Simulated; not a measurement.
HfB₂ in space group P6/mmm (No. 191; Hf on 1a, B on 2d), plane-wave PAW LDA, all energies at zero smearing, with the estimated change up to a 700 eV cutoff added, with one set of potentials and settings (totals compare only within such a set). Cell of 3 atoms (1 Hf, 2 B): -15779.701 eV.

```csv
element,reference phase,E (eV/atom)
Hf,"P6_3/mmc, 2 atoms in the cell",-15476.8591
B,"R-3m, 12 atoms in the cell",-149.7758
```

Formation energy per atom, worked out: (-15779.701 − 1×(-15476.8591) − 2×(-149.7758))/3 = -1.097 eV/atom (-106 kJ per mol of atoms), at 0 K, without zero-point energy or fitted corrections.

Measured, for comparison: ΔH_f (eV/atom) -1.14 [room temperature; 298 K; as given in Amanda Wang, Ryan Kingsbury, Matthew McDermott et al., Scientific Reports (2021), doi:10.1038/s41598-021-94550-5] against -1.10. The calculation is for a static lattice.

The cell was relaxed with LDA under the symmetry of its start; of distortions, only those at the zone centre were tested. No spin polarisation was allowed. The references are the lowest solids computed at this level, not always the standard phases. Spin–orbit coupling is left out wherever it is not named.

Potentials: the later of the program's two PAW sets.
